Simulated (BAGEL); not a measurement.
**CH2F2 (SMILES FCF) at PBE0/aug-cc-pVDZ (density fitting with qzvpp-jkfit)**

Aim: the energy change on altering one bond length of CH2F2 at PBE0/aug-cc-pVDZ (density fitting with qzvpp-jkfit), from 2 runs. 

Program for the calculation: BAGEL 1.2.2.

16 further runs of the same task are left out: 16 set aside as unsound or not needed.

**Measured values to compare with.**

NIST CCCBDB quotes, for the gas: dipole moment 1.97 D.

How close the calculation comes is told below.

## Step 1: The molecule

CH2F2 has 5 atoms, charge 0, and is taken as a singlet. As SMILES, `FCF`. The shape is that of a PBE0-D4/def2-TZVP optimisation.

Bond lengths: F1–C2 1.351 Å, C2–F3 1.351 Å, C2–H4 1.093 Å, C2–H5 1.094 Å. Angles: F1–C2–F3 108.6°, F1–C2–H4 108.8°, F1–C2–H5 108.8°, F3–C2–H4 108.8°, F3–C2–H5 108.8°, H4–C2–H5 113.0°.

## Step 2: A single-point energy at PBE0/aug-cc-pVDZ (density fitting with qzvpp-jkfit)

Contents of input.json:

```json
{ "bagel": [

{
  "title": "molecule",
  "basis": "aug-cc-pvdz.json",
  "df_basis": "qzvpp-jkfit",
  "angstrom": true,
  "geometry": [
    { "atom": "F", "xyz": [      -1.073300,       0.191200,       0.698300 ] },
    { "atom": "C", "xyz": [       0.010100,      -0.016900,      -0.082300 ] },
    { "atom": "F", "xyz": [       1.090500,      -0.179200,       0.713200 ] },
    { "atom": "H", "xyz": [      -0.142700,      -0.932900,      -0.659500 ] },
    { "atom": "H", "xyz": [       0.165300,       0.864200,      -0.711100 ] }
  ]
},

{ "title": "ks", "xc_func": "pbe0" },

{ "title": "print", "file": "orbitals.molden", "orbitals": true }

]}
```

The basis set aug-cc-pVDZ is read from a file made from the Basis Set Exchange's data (not shown).

Command:

```sh
$ BAGEL_NUM_THREADS=1 BAGEL input.json > input.out
```

Standard output:

```text
* using 1 threads per process

  ===============================================================
  ===============================================================

  *** Geometry ***

  { "atom" : "F", "xyz" : [     -2.028243,      0.361316,      1.319596 ] },
  { "atom" : "C", "xyz" : [      0.019086,     -0.031936,     -0.155524 ] },
  { "atom" : "F", "xyz" : [      2.060746,     -0.338639,      1.347753 ] },
  { "atom" : "H", "xyz" : [     -0.269664,     -1.762926,     -1.246274 ] },
  { "atom" : "H", "xyz" : [      0.312372,      1.633101,     -1.343784 ] },

  Number of auxiliary basis functions:      265

  Since a DF basis is specified, we compute 2- and 3-index integrals:
    o Being stored without compression. Storage requirement is 0.016 GB

  Number of basis functions:       87
  Number of electrons      :       26

    * METHOD: MOLECULE                             0.09

  *** Kohn-Sham DFT ***

    * Removing 7492 points whose weight is below 1.00e-10
    * Grid points: 67038

  === Nuclear Repulsion ===
    77.4682105308

       - DIIS with orbital gradients will be used.

  === KS iteration (pbe0 / aug-cc-pvdz.json) ===
      0       -219.27207748          0.10332033           0.31
      1       -187.58879428          0.24485233           0.34
      2       -222.02720528          0.12767787           0.32
      3       -236.83567163          0.07158234           0.24
      4       -238.60756943          0.02606607           0.23
      5       -238.72564567          0.01192552           0.23
      6       -238.77896255          0.00241731           0.24
      7       -238.78101018          0.00024691           0.23
      8       -238.78102605          0.00005002           0.25
      9       -238.78102691          0.00000415           0.23
     10       -238.78102692          0.00000142           0.21
     11       -238.78102692          0.00000071           0.21
     12       -238.78102692          0.00000022           0.30
     13       -238.78102692          0.00000013           0.34
     14       -238.78102692          0.00000003           0.29
     15       -238.78102692          0.00000000           0.26
    * SCF iteration converged.

    * Permanent dipole moment:
           (   -0.001410,     0.021771,     0.748590) a.u.

    * METHOD: KS                                   4.65

    * METHOD: PRINT                                0.02

  ===============================================================
```

It took 5.1 s on 1 thread of Intel Xeon Platinum 8488C (Sapphire Rapids), shared host; peak memory 0.28 GiB.

## Step 3: The distorted shape, same level

Contents of calc.json:

```json
{ "bagel" : [

{
  "title" : "molecule",
  "basis" : "aug-cc-pvdz.json",
  "df_basis" : "qzvpp-jkfit",
  "angstrom" : true,
  "geometry" : [
    { "atom" : "F", "xyz" : [   -1.259544,   -0.866143,    1.452876 ] },
    { "atom" : "C", "xyz" : [   -0.176144,   -1.074243,    0.672276 ] },
    { "atom" : "F", "xyz" : [    0.904256,   -1.236543,    1.467776 ] },
    { "atom" : "H", "xyz" : [   -0.328944,   -1.990243,    0.095076 ] },
    { "atom" : "H", "xyz" : [    0.165300,    0.864200,   -0.711100 ] }
  ]
},
{ "title" : "ks", "xc_func" : "pbe0" },
{ "title" : "print", "file" : "orbitals.molden", "orbitals" : true }

]}
```

The basis set aug-cc-pVDZ is read from a file made from the Basis Set Exchange's data (not shown).

Command:

```sh
$ BAGEL_NUM_THREADS=1 BAGEL calc.json > calc.out
```

Standard output:

```text
* using 1 threads per process

  ===============================================================
  ===============================================================

  *** Geometry ***

  { "atom" : "F", "xyz" : [     -2.380193,     -1.636773,      2.745538 ] },
  { "atom" : "C", "xyz" : [     -0.332864,     -2.030025,      1.270418 ] },
  { "atom" : "F", "xyz" : [      1.708796,     -2.336728,      2.773695 ] },
  { "atom" : "H", "xyz" : [     -0.621614,     -3.761014,      0.179668 ] },
  { "atom" : "H", "xyz" : [      0.312372,      1.633101,     -1.343784 ] },

  Number of auxiliary basis functions:      265

  Since a DF basis is specified, we compute 2- and 3-index integrals:
    o Being stored without compression. Storage requirement is 0.016 GB

  Number of basis functions:       87
  Number of electrons      :       26

    * METHOD: MOLECULE                             0.08

  *** Kohn-Sham DFT ***

    * Removing 6322 points whose weight is below 1.00e-10
    * Grid points: 68208

  === Nuclear Repulsion ===
    74.0490949383

       - DIIS with orbital gradients will be used.

  === KS iteration (pbe0 / aug-cc-pvdz.json) ===
      0       -219.49793450          0.09972243           0.22
      1       -180.34389875          0.19525704           0.22
      2       -222.63660156          0.11499695           0.23
      3       -237.09790435          0.05190438           0.22
      4       -237.87978093          0.04347538           0.23
      5       -238.59507508          0.00364832           0.22
      6       -238.58263300          0.00590414           0.23
      7       -238.60505492          0.00098243           0.22
      8       -238.60541958          0.00058772           0.21
      9       -238.60556402          0.00012556           0.21
     10       -238.60557478          0.00001435           0.22
     11       -238.60557490          0.00000334           0.20
     12       -238.60557490          0.00000056           0.21
     13       -238.60557490          0.00000009           0.21
     14       -238.60557490          0.00000005           0.21
     15       -238.60557490          0.00000002           0.22
     16       -238.60557490          0.00000000           0.22
    * SCF iteration converged.

    * Permanent dipole moment:
           (    0.088683,     0.527775,     0.244825) a.u.

    * METHOD: KS                                   4.03

    * METHOD: PRINT                                0.01

  ===============================================================
```

It took 4.5 s on 1 thread of Intel Xeon Platinum 8488C (Sapphire Rapids), shared host; peak memory 0.28 GiB.

## Step 4: Summary of results

At PBE0/aug-cc-pVDZ (density fitting with qzvpp-jkfit):

| quantity | value |
| --- | --- |
| first shape: total energy | -238.78103 Eh |
| first shape: dipole moment | 1.90 D |
| first shape: HOMO energy | -9.94 eV |
| first shape: LUMO energy | 0.04 eV |
| first shape: HOMO–LUMO gap | 9.98 eV |
| distorted shape: total energy | -238.60557 Eh |
| distorted shape: dipole moment | 1.50 D |
| distorted shape: HOMO energy | -7.62 eV |
| distorted shape: LUMO energy | -3.70 eV |
| distorted shape: HOMO–LUMO gap | 3.92 eV |
| energy change with the C2–H5 bond stretched from 1.094 to 2.406 Å | 4.774 eV |

**Reading.** One bond (distorted shape) is far stretched, which a spin-restricted single reference describes badly; a broken-symmetry solution may lie lower. With the C2–H5 bond stretched from 1.094 to 2.406 Å the energy rises by 4.77 eV (110 kcal/mol). The first shape isn't relaxed at this level, so the change isn't measured from a minimum. A restricted reference can't describe the breaking bond well at this length. Experiment gives 1.97 D for the dipole moment (NIST CCCBDB), so the computed value is 0.07 D (3 %) too low.
